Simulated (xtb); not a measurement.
xtb input (GFN2-xTB):

```bash
xtb mol.xyz --gfn 2 --sp --chrg 0 --uhf 0
```
mol.xyz:
```
8

C     -0.00019564     0.15550613     0.00202606
O      0.17957592     1.34436533     0.02150869
O     -1.24075127    -0.39145260    -0.00806867
H     -1.87281039     0.34435362     0.00369323
C      1.06723178    -0.89990501    -0.01278463
H      2.04521103    -0.42828240    -0.01861809
H      0.96507153    -1.53966993     0.86487500
H      0.94971371    -1.53330981    -0.89291883
```

Output:

```
           -------------------------------------------------
          |                Calculation Setup                |
           -------------------------------------------------

           -------------------------------------------------
          |                 G F N 2 - x T B                 |
           -------------------------------------------------

        Reference                      10.1021/acs.jctc.8b01176
      * Hamiltonian:
        H0-scaling (s, p, d)           1.850000    2.230000    2.230000
        zeta-weighting                 0.500000
      * Dispersion:
        s8                             2.700000
        a1                             0.520000
        a2                             5.000000
        s9                             5.000000
      * Repulsion:
        kExp                           1.500000    1.000000
        rExp                           1.000000
      * Coulomb:
        alpha                          2.000000
        third order                    shell-resolved
        anisotropic                    true
        a3                             3.000000
        a5                             4.000000
        cn-shift                       1.200000
        cn-exp                         4.000000
        max-rad                        5.000000

          ...................................................
          :                      SETUP                      :
          :.................................................:
          :  # basis functions                  20          :
          :  # atomic orbitals                  20          :
          :  # shells                           12          :
          :  # electrons                        24          :
          :  max. iterations                   250          :
          :  Hamiltonian                  GFN2-xTB          :
          :  restarted?                      false          :
          :  GBSA solvation                  false          :
          :  PC potential                    false          :
          :  electronic temp.          300.0000000     K    :
          :  accuracy                    1.0000000          :
          :  -> integral cutoff          0.2500000E+02      :
          :  -> integral neglect         0.1000000E-07      :
          :  -> SCF convergence          0.1000000E-05 Eh   :
          :  -> wf. convergence          0.1000000E-03 e    :
          :  Broyden damping             0.4000000          :
          :  net charge                          0          :
          :  unpaired electrons                  0          :
          ...................................................

 iter      E             dE          RMSdq      gap      omega  full diag
   1    -14.5526123 -0.145526E+02  0.491E+00    6.13       0.0  T
   2    -14.5871192 -0.345069E-01  0.249E+00    4.89       1.0  T
   3    -14.5897807 -0.266153E-02  0.149E+00    5.36       1.0  T
   4    -14.5918943 -0.211358E-02  0.161E-01    5.12       1.0  T
   5    -14.5919046 -0.103205E-04  0.957E-02    5.18       1.0  T
   6    -14.5919579 -0.532958E-04  0.133E-02    5.15       2.7  T
   7    -14.5919583 -0.443659E-06  0.638E-03    5.15       5.5  T
   8    -14.5919584 -0.171045E-07  0.161E-03    5.15      22.0  T
   9    -14.5919584 -0.660317E-08  0.590E-04    5.15      59.9  T
  10    -14.5919584 -0.863649E-09  0.303E-04    5.15     116.6  T

   *** convergence criteria satisfied after 10 iterations ***

         #    Occupation            Energy/Eh            Energy/eV
      -------------------------------------------------------------
         1        2.0000           -0.7472475             -20.3336
       ...           ...                  ...                  ...
         6        2.0000           -0.5814606             -15.8223
         7        2.0000           -0.5651078             -15.3774
         8        2.0000           -0.5036219             -13.7043
         9        2.0000           -0.4922909             -13.3959
        10        2.0000           -0.4897038             -13.3255
        11        2.0000           -0.4792043             -13.0398
        12        2.0000           -0.4296884             -11.6924 (HOMO)
        13                         -0.2404464              -6.5429 (LUMO)
        14                          0.0619985               1.6871
        15                          0.1474552               4.0125
        16                          0.1545660               4.2060
        17                          0.1703684               4.6360
       ...                                ...                  ...
        20                          0.6332517              17.2317
      -------------------------------------------------------------
                  HL-Gap            0.1892420 Eh            5.1495 eV
             Fermi-level           -0.3350674 Eh           -9.1176 eV

 SCC (total)                   0 d,  0 h,  0 min,  0.006 sec
 SCC setup                      ...        0 min,  0.000 sec (  2.361%)
 Dispersion                     ...        0 min,  0.000 sec (  1.134%)
 classical contributions        ...        0 min,  0.000 sec (  0.516%)
 integral evaluation            ...        0 min,  0.001 sec ( 13.238%)
 iterations                     ...        0 min,  0.003 sec ( 54.921%)
 molecular gradient             ...        0 min,  0.001 sec ( 23.719%)
 printout                       ...        0 min,  0.000 sec (  3.778%)

         :::::::::::::::::::::::::::::::::::::::::::::::::::::
         ::                     SUMMARY                     ::
         :::::::::::::::::::::::::::::::::::::::::::::::::::::
         :: total energy             -14.459497691551 Eh    ::
         :: gradient norm              0.017949565795 Eh/a0 ::
         :: HOMO-LUMO gap              5.149536858256 eV    ::
         ::.................................................::
         :: SCC energy               -14.591957922222 Eh    ::
         :: -> isotropic ES            0.048774400462 Eh    ::
         :: -> anisotropic ES          0.001534509975 Eh    ::
         :: -> anisotropic XC          0.000625942533 Eh    ::
         :: -> dispersion             -0.002788816188 Eh    ::
         :: repulsion energy           0.132460230672 Eh    ::
         :: add. restraining           0.000000000000 Eh    ::
         :: total charge              -0.000000000000 e     ::
         :::::::::::::::::::::::::::::::::::::::::::::::::::::

           -------------------------------------------------
          |                Property Printout                |
           -------------------------------------------------

    * Orbital Energies and Occupations

         #    Occupation            Energy/Eh            Energy/eV
      -------------------------------------------------------------
         1        2.0000           -0.7472475             -20.3336
         2        2.0000           -0.7225072             -19.6604
         3        2.0000           -0.6659850             -18.1224
         4        2.0000           -0.6189368             -16.8421
         5        2.0000           -0.5881555             -16.0045
         6        2.0000           -0.5814606             -15.8223
         7        2.0000           -0.5651078             -15.3774
         8        2.0000           -0.5036219             -13.7043
         9        2.0000           -0.4922909             -13.3959
        10        2.0000           -0.4897038             -13.3255
        11        2.0000           -0.4792043             -13.0398
        12        2.0000           -0.4296884             -11.6924 (HOMO)
        13                         -0.2404464              -6.5429 (LUMO)
        14                          0.0619985               1.6871
Note: The following floating-point exceptions are signalling: IEEE_UNDERFLOW_FLAG IEEE_DENORMAL
normal termination of xtb
        15                          0.1474552               4.0125
        16                          0.1545660               4.2060
        17                          0.1703684               4.6360
        18                          0.1968559               5.3567
        19                          0.2572221               6.9994
        20                          0.6332517              17.2317
      -------------------------------------------------------------
                  HL-Gap            0.1892420 Eh            5.1495 eV
             Fermi-level           -0.3350674 Eh           -9.1176 eV

     #   Z          covCN         q      C6AA      α(0)
     1   6 C        2.686     0.363    20.847     7.472
     2   8 O        0.856    -0.402    21.721     6.249
     3   8 O        1.659    -0.384    20.549     6.120
     4   1 H        0.805     0.329     0.641     1.258
     5   6 C        3.752    -0.146    23.385     6.896
     6   1 H        0.925     0.076     2.016     2.220
     7   1 H        0.924     0.083     1.953     2.185
     8   1 H        0.924     0.082     1.955     2.187

 Mol. C6AA /au·bohr⁶  :        553.658864
 Mol. C8AA /au·bohr⁸  :      11869.621288
 Mol. α(0) /au        :         34.585700

Wiberg/Mayer (AO) data.
largest (>0.10) Wiberg bond orders for each atom

 ---------------------------------------------------------------------------
     #   Z sym  total        # sym  WBO       # sym  WBO       # sym  WBO
 ---------------------------------------------------------------------------
     1   6 C    3.914 --     2 O    1.778     3 O    1.116     5 C    0.999
     2   8 O    2.048 --     1 C    1.778     3 O    0.171
     3   8 O    2.185 --     1 C    1.116     4 H    0.870     2 O    0.171
     4   1 H    0.892 --     3 O    0.870
     5   6 C    3.991 --     1 C    0.999     6 H    0.983     8 H    0.961
                             7 H    0.960
     6   1 H    0.994 --     5 C    0.983
     7   1 H    0.993 --     5 C    0.960
     8   1 H    0.993 --     5 C    0.961
 ---------------------------------------------------------------------------

Topologies differ in total number of bonds
Writing topology from bond orders to xtbtopo.mol

molecular dipole:
                 x           y           z       tot (Debye)
 q only:       -0.099      -0.708      -0.010
   full:       -0.210      -0.718      -0.009       1.903
molecular quadrupole (traceless):
                xx          xy          yy          xz          yz          zz
 q only:        3.625      -3.561      -3.366      -0.051      -0.057      -0.259
  q+dip:        3.867      -4.661      -4.398      -0.067      -0.089       0.530
   full:        3.833      -4.683      -4.832      -0.069      -0.104       0.999

           -------------------------------------------------
          | TOTAL ENERGY              -14.459497691551 Eh   |
          | GRADIENT NORM               0.017949565795 Eh/α |
          | HOMO-LUMO GAP               5.149536858256 eV   |
           -------------------------------------------------

------------------------------------------------------------------------
------------------------------------------------------------------------
 total:
 SCF:
```
